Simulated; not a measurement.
# Al2H2 (triplet): correlated methods under varied settings at distance Al1–H3 = 4.194 Å, part 2 of 2

Gaussian basis; the settings change from run to run. The steps go on from the part before.

## 7. MRCISD+Q(8,6)/6-31G

File in.yaml:

```yaml
crystal:
  periodic: [false, false, false]
  atoms:
    - {symbol: Al, position_ang: [0.000000, 0.000000, -0.495142]}
    - {symbol: Al, position_ang: [0.000000, 0.000000, 1.804870]}
    - {symbol: H, position_ang: [0.000000, 0.000000, -4.689142]}
    - {symbol: H, position_ang: [0.000000, 0.000000, 3.379413]}
basis:
  gaussian: {orbitals: 6-31G}
magnetization: {spin_polarized: false, initial_magnetization: 2}
correlation: {method: fic_mrcisd_q, electrons: outside_noble_gas, active_space: {window: {electrons: 8, orbitals: 6}}}
accuracy: high
```

Started as:

```bash
$ dft run in.yaml --threads 1 --pin off --events-out ev --progress --plain --max-ram 2393MiB
```

The program printed:

```text
Functional definition: HF
  name "HF"
  cite "Fock, Z. Phys. 61, 126 (1930) doi:10.1007/BF01340294"
  parent pbe
  exchange = exact_x
  correlation = 0
615 factors; integrals over basis functions are off by at most 3.6e-9 eV
mean field evaluation 1: about -13185.3878 eV, gradient 1.3e1 eV
mean field evaluation 2: about -13185.3925 eV, gradient 1.3e1 eV
mean field evaluation 4: about -13189.1694 eV, gradient 5.8e0 eV
mean field evaluation 8: about -13191.0964 eV, gradient 2.2e0 eV
mean field evaluation 16: about -13191.1700 eV, gradient 9.9e-9 eV
mean field evaluation 32: about -13188.3425 eV, gradient 4.8e-2 eV
mean field evaluation 64: about -13190.1879 eV, gradient 4.3e-6 eV
mean field evaluation 96: about -13188.3367 eV, gradient 1.9e-3 eV
mean field evaluation 128: about -13190.1867 eV, gradient 2.3e-1 eV
mean field -13191.17001041 eV, -484.7665565864 hartree, gradient 2.2e-8 eV, S^2 2.000000; 12 other end points of the search recorded, 0 dependent functions left out
reference -13191.17001041 eV, -484.7665565864 hartree; 15, 13 occupied and 15, 17 virtual orbitals, 615 factors
state -13191.63748434 eV, -484.7837359365 hartree
contracted CI cycle   1: correlation 0.00000000 eV, 0.0000000000 hartree, residual 7.01e0 eV
contracted CI cycle   2: correlation -1.62865999 eV, -0.0598521505 hartree, residual 1.50e0 eV
contracted CI cycle   3: correlation -1.72957098 eV, -0.0635605611 hartree, residual 4.66e-1 eV
contracted CI cycle   4: correlation -1.73806085 eV, -0.0638725582 hartree, residual 1.35e-1 eV
contracted CI cycle   5: correlation -1.73875287 eV, -0.0638979893 hartree, residual 4.93e-2 eV
contracted CI cycle   6: correlation -1.73884740 eV, -0.0639014635 hartree, residual 1.73e-2 eV
contracted CI cycle   7: correlation -1.73886075 eV, -0.0639019540 hartree, residual 6.96e-3 eV
contracted CI cycle   8: correlation -1.73886270 eV, -0.0639020255 hartree, residual 2.95e-3 eV
contracted CI cycle   9: correlation -1.73886300 eV, -0.0639020365 hartree, residual 9.85e-4 eV
contracted CI cycle  10: correlation -1.73886302 eV, -0.0639020375 hartree, residual 3.24e-4 eV
contracted CI cycle  11: correlation -1.73886303 eV, -0.0639020376 hartree, residual 1.06e-4 eV
contracted CI cycle  12: correlation -1.73886303 eV, -0.0639020376 hartree, residual 3.47e-5 eV
contracted CI cycle  13: correlation -1.73886303 eV, -0.0639020376 hartree, residual 1.07e-5 eV
contracted CI cycle  14: correlation -1.73886303 eV, -0.0639020376 hartree, residual 3.73e-6 eV
contracted CI cycle  15: correlation -1.73886303 eV, -0.0639020376 hartree, residual 1.37e-6 eV
state -13191.63748434 eV, -484.7837359365 hartree; corrected -13193.51733469 eV, -484.8528191627 hartree
state -13191.60417694 eV, -484.7825119119 hartree
contracted CI cycle   1: correlation 0.00000000 eV, 0.0000000000 hartree, residual 6.07e0 eV
contracted CI cycle   2: correlation -1.46931554 eV, -0.0539963500 hartree, residual 1.85e0 eV
contracted CI cycle   3: correlation -1.58380041 eV, -0.0582035915 hartree, residual 8.13e-1 eV
contracted CI cycle   4: correlation -1.60525404 eV, -0.0589919980 hartree, residual 4.10e-1 eV
contracted CI cycle   5: correlation -1.61126591 eV, -0.0592129300 hartree, residual 2.36e-1 eV
contracted CI cycle   6: correlation -1.61352178 eV, -0.0592958317 hartree, residual 1.37e-1 eV
contracted CI cycle   7: correlation -1.61436143 eV, -0.0593266883 hartree, residual 8.33e-2 eV
contracted CI cycle   8: correlation -1.61459860 eV, -0.0593354041 hartree, residual 4.29e-2 eV
contracted CI cycle   9: correlation -1.61465666 eV, -0.0593375377 hartree, residual 1.85e-2 eV
contracted CI cycle  10: correlation -1.61466673 eV, -0.0593379079 hartree, residual 7.32e-3 eV
contracted CI cycle  11: correlation -1.61466840 eV, -0.0593379693 hartree, residual 2.81e-3 eV
contracted CI cycle  12: correlation -1.61466862 eV, -0.0593379774 hartree, residual 1.30e-3 eV
contracted CI cycle  13: correlation -1.61466867 eV, -0.0593379790 hartree, residual 5.06e-4 eV
contracted CI cycle  14: correlation -1.61466867 eV, -0.0593379793 hartree, residual 2.04e-4 eV
contracted CI cycle  15: correlation -1.61466868 eV, -0.0593379794 hartree, residual 8.25e-5 eV
contracted CI cycle  16: correlation -1.61466868 eV, -0.0593379794 hartree, residual 3.08e-5 eV
contracted CI cycle  17: correlation -1.61466868 eV, -0.0593379794 hartree, residual 1.11e-5 eV
contracted CI cycle  18: correlation -1.61466868 eV, -0.0593379794 hartree, residual 3.58e-6 eV
state -13191.60417694 eV, -484.7825119119 hartree; corrected -13193.37195577 eV, -484.8474765860 hartree
state -13191.63748434 eV, -484.7837359365 hartree; corrected -13193.51733469 eV, -484.8528191627 hartree
state -13191.54602427 eV, -484.7803748410 hartree
contracted CI cycle   1: correlation 0.00000000 eV, 0.0000000000 hartree, residual 6.93e0 eV
contracted CI cycle   2: correlation -1.58990408 eV, -0.0584278971 hartree, residual 1.42e0 eV
contracted CI cycle   3: correlation -1.68054185 eV, -0.0617587738 hartree, residual 4.98e-1 eV
contracted CI cycle   4: correlation -1.69000941 eV, -0.0621067003 hartree, residual 1.65e-1 eV
contracted CI cycle   5: correlation -1.69108126 eV, -0.0621460899 hartree, residual 6.69e-2 eV
contracted CI cycle   6: correlation -1.69123357 eV, -0.0621516872 hartree, residual 2.10e-2 eV
contracted CI cycle   7: correlation -1.69124849 eV, -0.0621522356 hartree, residual 7.65e-3 eV
contracted CI cycle   8: correlation -1.69125058 eV, -0.0621523124 hartree, residual 3.34e-3 eV
contracted CI cycle   9: correlation -1.69125092 eV, -0.0621523250 hartree, residual 1.31e-3 eV
contracted CI cycle  10: correlation -1.69125098 eV, -0.0621523271 hartree, residual 4.35e-4 eV
contracted CI cycle  11: correlation -1.69125098 eV, -0.0621523273 hartree, residual 1.48e-4 eV
contracted CI cycle  12: correlation -1.69125098 eV, -0.0621523273 hartree, residual 5.07e-5 eV
contracted CI cycle  13: correlation -1.69125098 eV, -0.0621523273 hartree, residual 1.82e-5 eV
state -13191.54602427 eV, -484.7803748410 hartree; corrected -13193.37523156 eV, -484.8475969691 hartree
state -13191.63748434 eV, -484.7837359365 hartree; corrected -13193.51733469 eV, -484.8528191627 hartree
the orbitals are reached from a further start. From the first start the search ends at -13191.60417271 eV, -484.7825117568 hartree
Total energy: -13193.51733469 eV, -484.8528191627 hartree
```

Run time: 2.7 s. Hardware: 1 thread of Arm Neoverse V2, shared host.

From the report: 44 determinants; active occupations 2.00, 2.00, 1.09, 1.00, 1.00, 0.91.

## 8. MP2 on ROHF/def2-mTZVP

Edit in.yaml of step 7 so:

```diff
@@ -8,5 +8,5 @@
 basis:
-  gaussian: {orbitals: 6-31G}
+  gaussian: {orbitals: def2-mTZVP}
 magnetization: {spin_polarized: false, initial_magnetization: 2}
-correlation: {method: fic_mrcisd_q, electrons: outside_noble_gas, active_space: {window: {electrons: 8, orbitals: 6}}}
+correlation: {method: mp2, electrons: valence}
 accuracy: high
```

Launched as before.

The program printed:

```text
Functional definition: HF
  name "HF"
  cite "Fock, Z. Phys. 61, 126 (1930) doi:10.1007/BF01340294"
  parent pbe
  exchange = exact_x
  correlation = 0
842 factors; integrals over basis functions are off by at most 3.9e-9 eV
mean field evaluation 1: about -13186.9630 eV, gradient 1.3e1 eV
mean field evaluation 2: about -13187.0588 eV, gradient 1.3e1 eV
mean field evaluation 4: about -13190.7266 eV, gradient 5.3e0 eV
mean field evaluation 8: about -13192.4868 eV, gradient 1.7e0 eV
mean field evaluation 16: about -13192.5414 eV, gradient 2.5e-4 eV
mean field evaluation 32: about -13192.5414 eV, gradient 2.1e-3 eV
mean field evaluation 64: about -13189.6771 eV, gradient 2.2e-8 eV
mean field evaluation 96: about -13190.9527 eV, gradient 3.7e0 eV
mean field evaluation 128: about -13191.5193 eV, gradient 1.9e-4 eV
mean field evaluation 160: about -13191.5182 eV, gradient 3.4e-1 eV
mean field -13192.54138825 eV, -484.8169537925 hartree, gradient 1.4e-8 eV, S^2 2.000000; 10 other end points of the search recorded, 0 dependent functions left out
mean field evaluation 192: about -13192.5699 eV, gradient 5.9e-1 eV
unrestricted determinant -13192.81383417 eV, -484.8269659955 hartree, S^2 2.6912
10 core orbitals not correlated: weight in the atoms' cores, before any rotation towards them, 1.000 or more for the frozen orbitals, at most 0.000 for the correlated occupied ones
reference -13192.54138825 eV, -484.8169537925 hartree; 5, 3 occupied and 35, 37 virtual orbitals, 842 factors
second order -2.11411734 eV of doubles, -0.02322599 eV of singles
Total energy: -13194.67873159 eV, -484.8954997114 hartree
```

Run time: 2.1 s. Hardware: 1 thread of Arm Neoverse V2, shared host.

## 9. BCCD on ROHF/6-31G

Edit in.yaml of step 8 so:

```diff
@@ -8,5 +8,5 @@
 basis:
-  gaussian: {orbitals: def2-mTZVP}
+  gaussian: {orbitals: 6-31G}
 magnetization: {spin_polarized: false, initial_magnetization: 2}
-correlation: {method: mp2, electrons: valence}
-accuracy: high
+correlation: {method: bccd, electrons: all}
+scf: {lower_state_search: full}
```

Same command.

The program printed:

```text
Functional definition: HF
  name "HF"
  cite "Fock, Z. Phys. 61, 126 (1930) doi:10.1007/BF01340294"
  parent pbe
  exchange = exact_x
  correlation = 0
340 factors; integrals over basis functions are off by at most 2.9e-4 eV
mean field evaluation 1: about -13185.3892 eV, gradient 1.3e1 eV
mean field evaluation 2: about -13185.3932 eV, gradient 1.3e1 eV
mean field evaluation 4: about -13189.1672 eV, gradient 5.8e0 eV
mean field evaluation 8: about -13191.0959 eV, gradient 2.2e0 eV
mean field evaluation 16: about -13191.1699 eV, gradient 2.7e-6 eV
mean field evaluation 32: about -13191.1688 eV, gradient 3.0e-1 eV
mean field evaluation 64: about -13190.1878 eV, gradient 1.4e-4 eV
mean field evaluation 96: about -13190.1877 eV, gradient 6.5e-2 eV
mean field evaluation 128: about -13191.1373 eV, gradient 1.6e0 eV
mean field evaluation 160: about -13176.7842 eV, gradient 3.9e1 eV
mean field evaluation 192: about -13190.8233 eV, gradient 3.6e0 eV
mean field evaluation 224: about -13191.1699 eV, gradient 2.0e-2 eV
mean field evaluation 256: about -13190.1878 eV, gradient 7.4e-3 eV
mean field evaluation 288: about -13188.3366 eV, gradient 2.2e-3 eV
mean field evaluation 320: about -13186.8844 eV, gradient 2.3e-3 eV
mean field evaluation 352: about -13185.2754 eV, gradient 2.0e0 eV
mean field evaluation 384: about -13191.1680 eV, gradient 2.6e-1 eV
mean field evaluation 416: about -13190.1878 eV, gradient 1.3e-2 eV
mean field evaluation 448: about -13188.3365 eV, gradient 2.5e-2 eV
mean field evaluation 480: about -13187.9548 eV, gradient 8.7e-3 eV
mean field evaluation 512: about -13185.2130 eV, gradient 5.4e0 eV
mean field evaluation 544: about -13185.5268 eV, gradient 2.4e0 eV
mean field evaluation 576: about -13185.2616 eV, gradient 5.9e-3 eV
mean field evaluation 608: about -13185.2250 eV, gradient 3.8e-2 eV
mean field evaluation 640: about -13184.5383 eV, gradient 5.1e0 eV
mean field evaluation 672: about -13184.2875 eV, gradient 1.4e-3 eV
mean field evaluation 704: about -13183.9579 eV, gradient 2.3e-4 eV
mean field evaluation 736: about -13182.5165 eV, gradient 1.8e0 eV
mean field evaluation 768: about -13191.1697 eV, gradient 1.3e-1 eV
mean field evaluation 800: about -13188.3366 eV, gradient 5.0e-3 eV
mean field evaluation 832: about -13187.9548 eV, gradient 1.5e-3 eV
mean field evaluation 864: about -13186.8887 eV, gradient 1.7e-1 eV
mean field evaluation 896: about -13191.1697 eV, gradient 9.3e-2 eV
mean field evaluation 928: about -13190.1878 eV, gradient 8.5e-4 eV
mean field evaluation 960: about -13187.9577 eV, gradient 4.2e-2 eV
mean field -13191.16992550 eV, -484.7665534659 hartree, gradient 2.9e-6 eV, S^2 2.000000; 19 other end points of the search recorded, 0 dependent functions left out
mean field evaluation 992: about -13187.6707 eV, gradient 7.1e0 eV
mean field evaluation 1024: about -13191.6482 eV, gradient 1.9e-1 eV
mean field evaluation 1056: about -13191.2002 eV, gradient 6.5e-3 eV
mean field evaluation 1088: about -13191.1968 eV, gradient 1.2e-1 eV
mean field evaluation 1120: about -13190.2059 eV, gradient 2.2e0 eV
mean field evaluation 1152: about -13191.2002 eV, gradient 5.4e-2 eV
mean field evaluation 1184: about -13188.0162 eV, gradient 5.9e-1 eV
mean field evaluation 1216: about -13191.0807 eV, gradient 1.2e0 eV
mean field evaluation 1248: about -13187.7122 eV, gradient 2.2e0 eV
mean field evaluation 1280: about -13191.6646 eV, gradient 2.1e-1 eV
determinant -13191.16992550 eV, -484.7665534659 hartree, with singles and doubles -13193.47726115 eV, -484.8513464871 hartree
determinant -13190.18777754 eV, -484.7304601943 hartree, with singles and doubles -13192.60678061 eV, -484.8193569175 hartree
determinant -13188.33658060 eV, -484.6624299613 hartree, with singles and doubles -13191.04010802 eV, -484.7617827615 hartree
determinant -13187.95479185 eV, -484.6483994838 hartree, with singles and doubles -13190.53124432 eV, -484.7430823654 hartree
determinant -13187.68423238 eV, -484.6384566067 hartree, with singles and doubles -13192.61078131 eV, -484.8195039405 hartree
unrestricted determinant -13191.67964095 eV, -484.7852851633 hartree, S^2 3.0056
reference -13191.16992550 eV, -484.7665534659 hartree; 15, 13 occupied and 15, 17 virtual orbitals, 340 factors
second order -1.60102253 eV of doubles, -0.01276543 eV of singles
cycle   1  -2.30872096 eV  change   -1.4e-3 eV  update   4.5e-3
cycle   2  -2.30728961 eV  change    1.4e-3 eV  update   1.6e-3
cycle   3  -2.30670986 eV  change    5.8e-4 eV  update   9.2e-4
cycle   4  -2.30686856 eV  change   -1.6e-4 eV  update   4.2e-4
cycle   5  -2.30710736 eV  change   -2.4e-4 eV  update   2.0e-4
cycle   6  -2.30718089 eV  change   -7.4e-5 eV  update   8.1e-5
cycle   7  -2.30721668 eV  change   -3.6e-5 eV  update   3.2e-5
cycle   8  -2.30722733 eV  change   -1.1e-5 eV  update   1.5e-5
Total energy: -13193.47715283 eV, -484.8513425064 hartree
```

It took 4 s on 1 thread of Arm Neoverse V2, shared host.

From the report: correlation -2.3072 eV; largest double amplitude 0.11.

## 10. BCCD on ROHF/cc-pVDZ

Edit in.yaml of step 9 so:

```diff
@@ -8,5 +8,6 @@
 basis:
-  gaussian: {orbitals: 6-31G}
+  gaussian: {orbitals: cc-pVDZ}
 magnetization: {spin_polarized: false, initial_magnetization: 2}
-correlation: {method: bccd, electrons: all}
-scf: {lower_state_search: full}
+correlation: {method: bccd, electrons: valence}
+scf: {lower_state_search: off}
+output: {forces: true}
```

Same command.

The program printed:

```text
Functional definition: HF
  name "HF"
  cite "Fock, Z. Phys. 61, 126 (1930) doi:10.1007/BF01340294"
  parent pbe
  exchange = exact_x
  correlation = 0
these checks for a lower state are left out or cut short: starts, cluster_reference, orbital_swaps, neighbouring_geometries, increment
448 factors; integrals over basis functions are off by at most 1.0e-3 eV
mean field evaluation 1: about -13187.0000 eV, gradient 1.3e1 eV
mean field evaluation 2: about -13187.0137 eV, gradient 1.3e1 eV
mean field evaluation 4: about -13190.8186 eV, gradient 5.3e0 eV
mean field evaluation 8: about -13192.5861 eV, gradient 2.0e0 eV
mean field evaluation 16: about -13192.6403 eV, gradient 2.3e-3 eV
mean field -13192.64031194 eV, -484.8205891710 hartree, gradient 4.3e-6 eV, S^2 2.000000; 0 other end points of the search recorded, 0 dependent functions left out
10 core orbitals not correlated: weight in the atoms' cores, before any rotation towards them, 1.000 or more for the frozen orbitals, at most 0.000 for the correlated occupied ones
reference -13192.64031194 eV, -484.8205891710 hartree; 5, 3 occupied and 31, 33 virtual orbitals, 448 factors
second order -2.59147171 eV of doubles, -0.03774167 eV of singles
cycle   1  -3.24596408 eV  change   -6.2e-1 eV  update   8.3e-2
cycle   2  -3.50941193 eV  change   -2.6e-1 eV  update   3.6e-2
cycle   3  -3.52864073 eV  change   -1.9e-2 eV  update   1.3e-2
cycle   4  -3.53144324 eV  change   -2.8e-3 eV  update   5.9e-3
cycle   5  -3.53293874 eV  change   -1.5e-3 eV  update   3.1e-3
cycle   6  -3.53209452 eV  change    8.4e-4 eV  update   1.3e-3
cycle   7  -3.53282188 eV  change   -7.3e-4 eV  update   4.5e-4
cycle   8  -3.53299292 eV  change   -1.7e-4 eV  update   1.4e-4
cycle   9  -3.53288130 eV  change    1.1e-4 eV  update   4.9e-5
cycle  10  -3.53289677 eV  change   -1.5e-5 eV  update   2.4e-5
cycle  11  -3.53289412 eV  change    2.7e-6 eV  update   1.5e-5
cycle  12  -3.53290386 eV  change   -9.7e-6 eV  update   9.1e-6
cycle  13  -3.53290257 eV  change    1.3e-6 eV  update   4.8e-6
cycle  14  -3.53289917 eV  change    3.4e-6 eV  update   2.3e-6
cycle  15  -3.53289919 eV  change   -2.0e-8 eV  update   1.0e-6
cycle  16  -3.53289984 eV  change   -6.5e-7 eV  update   5.1e-7
the calculation of the forces begins
Total energy: -13196.17321178 eV, -484.9504208455 hartree
Atom 0 at     0.000000     0.000000    -0.495142 Å, force     0.000000     0.000000    -3.642873 eV/Å
Atom 1 at     0.000000     0.000000     1.804870 Å, force    -0.000000    -0.000000     3.114155 eV/Å
Atom 2 at     0.000000     0.000000    -4.689142 Å, force    -0.000000     0.000000    -0.002499 eV/Å
Atom 3 at     0.000000     0.000000     3.379413 Å, force    -0.000000     0.000000     0.531217 eV/Å
Dipole moment:    -0.000000    -0.000000     0.282246 e Å
Checks for a lower state left out: starts, cluster_reference, orbital_swaps, neighbouring_geometries, increment
```

Run time: 2.1 s. Hardware: 1 thread of Arm Neoverse V2, shared host.

From the report: correlation -3.5329 eV; largest double amplitude 0.09.

## 11. All runs side by side

Where basis and cores are those of an earlier FCI/6-31G run (-13193.5671 eV), and the state is the same kind, the miss against it is given. † marks a result that the program doubts.

| level | correlated | functions | energy (eV) | from FCI (meV) | time |
| --- | --- | --- | --- | --- | --- |
| MRCISD+Q(relaxed)(2,4)/6-31G † | valence | 30 | -13193.4002 |  | 2.8 s |
| BCCD(T) on ROHF/STO-3G | valence | 20 | -13032.4503 |  | 0.87 s |
| CISDT/6-31G | outside noble gas | 30 | -13193.4442 | 122.9 | 2.6 s |
| BCCD on UHF/STO-3G | valence | 20 | -13032.3903 |  | 0.78 s |
| NEVPT2(4,4)/6-31G | all | 30 | -13192.8638 |  | 0.48 s |
| MRCISD+Q(8,6)/6-31G | outside noble gas | 30 | -13193.5173 | 49.8 | 2.7 s |
| MP2 on ROHF/def2-mTZVP | valence | 50 | -13194.6787 |  | 2.1 s |
| BCCD on ROHF/6-31G | all | 30 | -13193.4772 |  | 4 s |
| BCCD on ROHF/cc-pVDZ | valence | 46 | -13196.1732 |  | 2.1 s |

## 12. Outcome

This closing draws on all 2 parts.

| quantity | value |
| --- | --- |
| runs | 9 |
| quickest | NEVPT2(4,4)/6-31G, 0.48 s |
| slowest | BCCD on ROHF/6-31G, 4 s |

Total energies in different bases, with other cores or another treatment of relativity can't be set against each other. BCCD on ROHF/6-31G took 8 times as long as NEVPT2(4,4)/6-31G; the jobs differ in more than the method. Among the correlated runs with a miss given, it spans +50 to +123 meV.
